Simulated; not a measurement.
# H2SO (triplet): correlated methods under varied settings at distance O1–H3 along a hydrogen transfer = 0.892 Å

What do other methods and options give for H2SO (triplet) at this geometry, and how long do they take?

Method: the settings change from run to run; program: unnamed code, Gaussian basis.

11 further runs of the same task are left out: 11 that didn't finish.

### Step 1. The geometry

The geometry derives from fragments relaxed apart (PBE0/def2-TZVP) and kept rigid, so it is no stationary point. A hydrogen atom is moved between rigid fragments.

4 atoms, charge 0, spin multiplicity 3.

Atoms are counted from 1 here; the program's logs count them from 0.

Bond lengths: O1–H2 0.960 Å, O1–H3 0.892 Å. Angles: H2–O1–H3 105.1°.

As a file:

```xyz
4
charge 0, multiplicity 3
O    -0.8262   -0.2316    0.0000
H    -1.0755    0.6949    0.0000
H     0.0658   -0.2316    0.0000
S     1.8358   -0.2316    0.0000
```

### Step 2. CCSD(T)/cc-pVDZ

in.yaml reads:

```yaml
crystal:
  periodic: [false, false, false]
  atoms:
    - {symbol: O, position_ang: [-0.826173, -0.231644, 0.000000]}
    - {symbol: H, position_ang: [-1.075482, 0.694932, 0.000000]}
    - {symbol: H, position_ang: [0.065827, -0.231644, 0.000000]}
    - {symbol: S, position_ang: [1.835827, -0.231644, 0.000000]}
basis:
  gaussian: {orbitals: cc-pVDZ}
magnetization: {spin_polarized: true, initial_magnetization: 2}
hamiltonian: {xc: {name: B3LYP}}
correlation: {method: ccsd_t, electrons: valence}
scf: {omitted_lower_state_checks: [cluster_reference]}
```

Command:

```bash
dft run in.yaml --threads 1 --pin off --events-out ev --progress --plain --max-ram 2393MiB
```

Log:

```text
Functional definition: B3LYP
  name "B3LYP"
  cite "Stephens, Devlin, Chabalowski & Frisch, J. Phys. Chem. 98, 11623 (1994) doi:10.1021/j100096a001"
  cite "Becke, Phys. Rev. A 38, 3098 (1988) doi:10.1103/PhysRevA.38.3098"
  cite "Lee, Yang & Parr, Phys. Rev. B 37, 785 (1988) doi:10.1103/PhysRevB.37.785"
  cite "Vosko, Wilk & Nusair, Can. J. Phys. 58, 1200 (1980) doi:10.1139/p80-159"
  parameter a0 = 0.2
  parameter ax = 0.72
  parameter ac = 0.81
  exchange = (1 - a0 - ax)*slater_x + ax*b88_x + a0*exact_x
  correlation = (1 - ac)*vwn_rpa_c + ac*lyp_c
these checks for a lower state are left out or cut short: cluster_reference
407 factors; integrals over basis functions are off by at most 1.5e-3 eV
mean field evaluation 1: about -12907.4566 eV, gradient 3.7e1 eV
mean field evaluation 2: about -12907.5204 eV, gradient 3.7e1 eV
mean field evaluation 4: about -12910.9218 eV, gradient 1.5e1 eV
mean field evaluation 8: about -12912.3254 eV, gradient 4.1e-1 eV
mean field evaluation 16: about -12912.3254 eV, gradient 9.0e-2 eV
mean field evaluation 32: about -12912.3959 eV, gradient 2.3e0 eV
mean field evaluation 64: about -12912.4717 eV, gradient 6.5e-2 eV
mean field evaluation 96: about -12899.0267 eV, gradient 1.1e1 eV
mean field -12912.47171859 eV, -474.5245832706 hartree, gradient 3.0e-6 eV, S^2 2.002926; 7 other end points of the search recorded, 0 dependent functions left out
6 core orbitals not correlated: weight in the atoms' cores, before any rotation towards them, 1.000 or more for the frozen orbitals, at most 0.000 for the correlated occupied ones
reference -12883.87963233 eV, -473.4738434808 hartree; 8, 6 occupied and 28, 30 virtual orbitals, 407 factors
second order -8.26248909 eV of doubles, -0.26842766 eV of singles
cycle   1  -8.74830451 eV  change   -2.2e-1 eV  update   6.9e-2
cycle   2  -8.92191903 eV  change   -1.7e-1 eV  update   3.8e-2
cycle   3  -9.02046123 eV  change   -9.9e-2 eV  update   1.1e-2
cycle   4  -9.02810051 eV  change   -7.6e-3 eV  update   6.3e-3
cycle   5  -9.03112030 eV  change   -3.0e-3 eV  update   3.3e-3
cycle   6  -9.03195369 eV  change   -8.3e-4 eV  update   1.5e-3
cycle   7  -9.03209107 eV  change   -1.4e-4 eV  update   8.6e-4
cycle   8  -9.03220303 eV  change   -1.1e-4 eV  update   7.9e-4
cycle   9  -9.03227746 eV  change   -7.4e-5 eV  update   7.7e-4
cycle  10  -9.03222699 eV  change    5.0e-5 eV  update   7.4e-4
cycle  11  -9.03291934 eV  change   -6.9e-4 eV  update   6.7e-4
cycle  12  -9.03317726 eV  change   -2.6e-4 eV  update   5.2e-4
cycle  13  -9.03328174 eV  change   -1.0e-4 eV  update   2.3e-4
cycle  14  -9.03324226 eV  change    3.9e-5 eV  update   7.9e-5
cycle  15  -9.03321041 eV  change    3.2e-5 eV  update   2.5e-5
cycle  16  -9.03320600 eV  change    4.4e-6 eV  update   7.4e-6
perturbative correction -0.15683865 eV, -0.0057637140 hartree
Total energy: -12893.06967697 eV, -473.8115713922 hartree
Checks for a lower state left out: cluster_reference
```

Wall time 7 s (1 thread of Arm Neoverse V2, shared host).

From the report: ⟨S²⟩ of the determinant 2.003 (pure triplet: 2.00); correlation -9.1900 eV; T1 0.027; largest double amplitude 0.05. The orbitals are Kohn-Sham ones, so correlation energy and T1 don't compare with those on Hartree-Fock orbitals.

### Step 3. HF/6-31G

in.yaml, as its differences from that of step 2:

```diff
@@ -8,6 +8,6 @@
 basis:
-  gaussian: {orbitals: cc-pVDZ}
+  gaussian: {orbitals: 6-31G}
 magnetization: {spin_polarized: true, initial_magnetization: 2}
-hamiltonian: {xc: {name: B3LYP}}
-correlation: {method: ccsd_t, electrons: valence}
-scf: {omitted_lower_state_checks: [cluster_reference]}
+hamiltonian: {xc: hf}
+scf: {lower_state_search: full}
+output: {forces: true, orbitals: {seedname: orbitals}}
```

Launched as before.

Log:

```text
Functional definition: HF
  name "HF"
  cite "Fock, Z. Phys. 61, 126 (1930) doi:10.1007/BF01340294"
  parent pbe
  exchange = exact_x
  correlation = 0
279 factors; integrals over basis functions are off by at most 3.4e-4 eV
mean field evaluation 1: about -12879.8585 eV, gradient 2.4e1 eV
mean field evaluation 2: about -12879.8616 eV, gradient 2.4e1 eV
mean field evaluation 4: about -12882.2507 eV, gradient 1.6e0 eV
mean field evaluation 8: about -12882.2818 eV, gradient 1.1e-1 eV
mean field evaluation 16: about -12882.3100 eV, gradient 1.2e-1 eV
mean field evaluation 32: about -12882.3209 eV, gradient 2.2e-1 eV
mean field evaluation 64: about -12882.2775 eV, gradient 7.6e-2 eV
mean field evaluation 96: about -12882.2994 eV, gradient 3.6e-2 eV
mean field evaluation 128: about -12882.3031 eV, gradient 1.4e-1 eV
mean field evaluation 160: about -12882.2813 eV, gradient 2.8e-1 eV
mean field evaluation 192: about -12873.9447 eV, gradient 2.4e0 eV
mean field -12882.34364039 eV, -473.4173968183 hartree, gradient 4.5e-6 eV, S^2 2.003518; 6 other end points of the search recorded, 0 dependent functions left out
the calculation of the forces begins
reference -12882.34364039 eV, -473.4173968183 hartree; 14, 12 occupied and 12, 14 virtual orbitals, 279 factors
Total energy: -12882.34364039 eV, -473.4173968183 hartree
Atom 0 at    -0.826173    -0.231644     0.000000 Å, force    -4.687242     1.098936     0.000000 eV/Å
Atom 1 at    -1.075482     0.694932     0.000000 Å, force    -0.587696    -0.461501    -0.000000 eV/Å
Atom 2 at     0.065827    -0.231644     0.000000 Å, force     2.480245    -0.586018    -0.000000 eV/Å
Atom 3 at     1.835827    -0.231644     0.000000 Å, force     2.794693    -0.051417     0.000000 eV/Å
Dipole moment:     0.310627     0.440236    -0.000000 e Å
```

Run time: 0.45 s. Hardware: 1 thread of Arm Neoverse V2, shared host.

From the report: ⟨S²⟩ of the determinant 2.004 (pure triplet: 2.00).

### Step 4. CASSCF(14,9)/STO-3G

in.yaml reads:

```yaml
crystal:
  periodic: [false, false, false]
  atoms:
    - {symbol: O, position_ang: [-0.826173, -0.231644, 0.000000]}
    - {symbol: H, position_ang: [-1.075482, 0.694932, 0.000000]}
    - {symbol: H, position_ang: [0.065827, -0.231644, 0.000000]}
    - {symbol: S, position_ang: [1.835827, -0.231644, 0.000000]}
basis:
  gaussian: {orbitals: STO-3G}
magnetization: {spin_polarized: false, initial_magnetization: 2}
correlation: {active_space: {window: {electrons: 14, orbitals: 9}, states: [{multiplicity: 3, weights: [0.5, 1, 1]}, {multiplicity: 5, weights: [1]}], root: 2}}
output: {forces: true}
```

The command is unchanged.

Log:

```text
Functional definition: HF
  name "HF"
  cite "Fock, Z. Phys. 61, 126 (1930) doi:10.1007/BF01340294"
  parent pbe
  exchange = exact_x
  correlation = 0
246 factors; integrals over basis functions are off by at most 4.7e-8 eV
mean field evaluation 1: about -12735.2717 eV, gradient 2.0e1 eV
mean field evaluation 2: about -12735.3150 eV, gradient 2.0e1 eV
mean field evaluation 4: about -12736.6482 eV, gradient 4.0e-1 eV
mean field evaluation 8: about -12736.6543 eV, gradient 3.5e-2 eV
mean field evaluation 16: about -12736.5706 eV, gradient 3.2e-2 eV
mean field evaluation 32: about -12736.5643 eV, gradient 5.5e-6 eV
mean field evaluation 64: about -12736.6530 eV, gradient 3.3e-1 eV
mean field -12736.65427897 eV, -468.0634115380 hartree, gradient 2.5e-6 eV, S^2 2.000000; 11 other end points of the search recorded, 0 dependent functions left out
reference -12736.65427897 eV, -468.0634115380 hartree; 14, 12 occupied and 2, 4 virtual orbitals, 246 factors
state -12737.23127710 eV, -468.0846158279 hartree
state -12737.16693362 eV, -468.0822512488 hartree
state -12737.16079850 eV, -468.0820257872 hartree
state -12725.47862408 eV, -467.6527137956 hartree
the calculation of the forces begins
Total energy: -12737.16079850 eV, -468.0820257872 hartree
Atom 0 at    -0.826173    -0.231644     0.000000 Å, force    -8.556551    -3.779961    -0.000000 eV/Å
Atom 1 at    -1.075482     0.694932     0.000000 Å, force    -0.374601     3.257956    -0.000000 eV/Å
Atom 2 at     0.065827    -0.231644     0.000000 Å, force     6.633454     0.522280     0.000000 eV/Å
Atom 3 at     1.835827    -0.231644     0.000000 Å, force     2.297697    -0.000275    -0.000000 eV/Å
Dipole moment:     0.313978     0.251201     0.000000 e Å
```

It took 2.4 s on 1 thread of Arm Neoverse V2, shared host.

From the report: 1,296 determinants; active occupations (of the averaged states) 2.00, 2.00, 2.00, 1.98, 1.71, 1.45, 1.29, 1.26, 0.31.

### Step 5. CCSD/cc-pVDZ

in.yaml reads:

```yaml
crystal:
  periodic: [false, false, false]
  atoms:
    - {symbol: O, position_ang: [-0.826173, -0.231644, 0.000000]}
    - {symbol: H, position_ang: [-1.075482, 0.694932, 0.000000]}
    - {symbol: H, position_ang: [0.065827, -0.231644, 0.000000]}
    - {symbol: S, position_ang: [1.835827, -0.231644, 0.000000]}
basis:
  gaussian: {orbitals: cc-pVDZ, fitting: {mean_field: def2-universal-jkfit}, point_charges: [{charge: 0.50, position_ang: [4.398, 0.392, 0.057]}]}
magnetization: {spin_polarized: true, initial_magnetization: 2}
hamiltonian: {xc: {name: PBE}}
correlation: {method: ccsd, electrons: valence}
scf: {lower_state_search: full}
output: {forces: true}
```

Same command.

Log:

```text
Functional definition: PBE
  name "PBE"
  cite "Perdew, Burke & Ernzerhof, Phys. Rev. Lett. 77, 3865 (1996) doi:10.1103/PhysRevLett.77.3865"
  parent pbe
  parameter kappa = 0.804
  parameter beta = 0.06672455060314922
  exchange = pbe_x(kappa = kappa, mu = beta*pi^2/3)
  correlation = pbe_c(beta = beta)
241 factors; integrals over basis functions are off by at most 2.0e-1 eV
mean field evaluation 1: about -12899.6175 eV, gradient 3.9e1 eV
mean field evaluation 2: about -12899.6177 eV, gradient 3.9e1 eV
mean field evaluation 4: about -12903.2490 eV, gradient 1.7e1 eV
mean field evaluation 8: about -12905.1927 eV, gradient 9.9e-1 eV
mean field evaluation 16: about -12905.2010 eV, gradient 6.3e-4 eV
mean field evaluation 32: about -12905.1690 eV, gradient 1.9e0 eV
mean field evaluation 64: about -12905.2008 eV, gradient 1.1e-1 eV
mean field evaluation 96: about -12884.5708 eV, gradient 2.0e1 eV
mean field evaluation 128: about -12903.3032 eV, gradient 1.6e1 eV
mean field evaluation 160: about -12905.2008 eV, gradient 1.8e-1 eV
mean field -12905.20104408 eV, -474.2573909104 hartree, gradient 1.4e-6 eV, S^2 2.002376; 14 other end points of the search recorded, 0 dependent functions left out
6 core orbitals not correlated: weight in the atoms' cores, before any rotation towards them, 1.000 or more for the frozen orbitals, at most 0.000 for the correlated occupied ones
reference -12883.13190275 eV, -473.4463649255 hartree; 8, 6 occupied and 28, 30 virtual orbitals, 241 factors
second order -8.80052803 eV of doubles, -0.74181536 eV of singles
cycle   1  -9.14014431 eV  change    3.7e-1 eV  update   1.4e-1
cycle   2  -9.50764622 eV  change   -3.7e-1 eV  update   1.3e-1
cycle   3  -9.74187455 eV  change   -2.3e-1 eV  update   4.3e-2
cycle   4  -9.80241478 eV  change   -6.1e-2 eV  update   2.6e-2
cycle   5  -9.83196150 eV  change   -3.0e-2 eV  update   1.1e-2
cycle   6  -9.83037839 eV  change    1.6e-3 eV  update   2.1e-3
cycle   7  -9.83098404 eV  change   -6.1e-4 eV  update   1.5e-3
cycle   8  -9.83132815 eV  change   -3.4e-4 eV  update   1.0e-3
cycle   9  -9.83114485 eV  change    1.8e-4 eV  update   8.3e-4
cycle  10  -9.83108661 eV  change    5.8e-5 eV  update   7.7e-4
cycle  11  -9.83204165 eV  change   -9.6e-4 eV  update   7.3e-4
cycle  12  -9.83132111 eV  change    7.2e-4 eV  update   6.0e-4
cycle  13  -9.83225615 eV  change   -9.4e-4 eV  update   3.9e-4
cycle  14  -9.83219619 eV  change    6.0e-5 eV  update   1.3e-4
cycle  15  -9.83214203 eV  change    5.4e-5 eV  update   5.0e-5
cycle  16  -9.83213182 eV  change    1.0e-5 eV  update   2.9e-5
cycle  17  -9.83212298 eV  change    8.8e-6 eV  update   2.6e-5
cycle  18  -9.83212269 eV  change    2.9e-7 eV  update   2.4e-5
cycle  19  -9.83214230 eV  change   -2.0e-5 eV  update   2.2e-5
cycle  20  -9.83213553 eV  change    6.8e-6 eV  update   1.8e-5
cycle  21  -9.83213333 eV  change    2.2e-6 eV  update   1.3e-5
cycle  22  -9.83212968 eV  change    3.6e-6 eV  update   8.7e-6
cycle  23  -9.83212331 eV  change    6.4e-6 eV  update   5.0e-6
cycle  24  -9.83213278 eV  change   -9.5e-6 eV  update   3.0e-6
cycle  25  -9.83213288 eV  change   -1.0e-7 eV  update   7.5e-7
cycle  26  -9.83213299 eV  change   -1.1e-7 eV  update   3.8e-7
cycle  27  -9.83213279 eV  change    2.0e-7 eV  update   2.8e-7
cycle  28  -9.83213274 eV  change    4.5e-8 eV  update   2.0e-7
cycle  29  -9.83213262 eV  change    1.2e-7 eV  update   1.5e-7
cycle  30  -9.83213254 eV  change    8.5e-8 eV  update   1.1e-7
the calculation of the forces begins
Total energy: -12892.96403528 eV, -473.8076891317 hartree
Atom 0 at    -0.826173    -0.231644     0.000000 Å, force    -5.704444     0.020321     0.017681 eV/Å
Atom 1 at    -1.075482     0.694932     0.000000 Å, force    -0.180912     0.171765     0.000251 eV/Å
Atom 2 at     0.065827    -0.231644     0.000000 Å, force     3.093262    -0.186302    -0.024615 eV/Å
Atom 3 at     1.835827    -0.231644     0.000000 Å, force     3.072719     0.040364     0.011273 eV/Å
Dipole moment:     0.164640     0.276276    -0.002976 e Å
```

It took 8.5 s on 1 thread of Arm Neoverse V2, shared host.

From the report: ⟨S²⟩ of the determinant 2.002 (pure triplet: 2.00); correlation -9.8321 eV; T1 0.065; largest double amplitude 0.05. The orbitals are Kohn-Sham ones, so correlation energy and T1 don't compare with those on Hartree-Fock orbitals.

### Step 6. All runs side by side

Where basis and cores are those of an earlier UCCSDT(Q)/cc-pVDZ run (-12893.1566 eV), and the state is the same kind, the miss against it is given.

| level | correlated | functions | energy (eV) | from UCCSDT(Q) (meV) | time |
| --- | --- | --- | --- | --- | --- |
| CCSD(T)/cc-pVDZ (on B3LYP orbitals) | valence | 42 | -12893.0697 | 87.0 | 7 s |
| HF/6-31G |  | 26 | -12882.3436 |  | 0.45 s |
| CASSCF(14,9)/STO-3G (excited root 2 of an average) |  | 16 | -12737.1608 |  | 2.4 s |
| CCSD/cc-pVDZ (beside a point charge, on PBE orbitals) | valence | 42 | -12892.9640 |  | 8.5 s |

### Step 7. What came out

| quantity | value |
| --- | --- |
| runs | 4 |
| quickest | HF/6-31G, 0.45 s |
| slowest | CCSD/cc-pVDZ (beside a point charge, on PBE orbitals), 8.5 s |

In words: Total energies in different bases, with other cores or another treatment of relativity can't be set against each other. CCSD/cc-pVDZ (beside a point charge, on PBE orbitals) took 19 times as long as HF/6-31G; the jobs differ in more than the method. Cores frozen from Kohn-Sham orbitals shift the total energy.
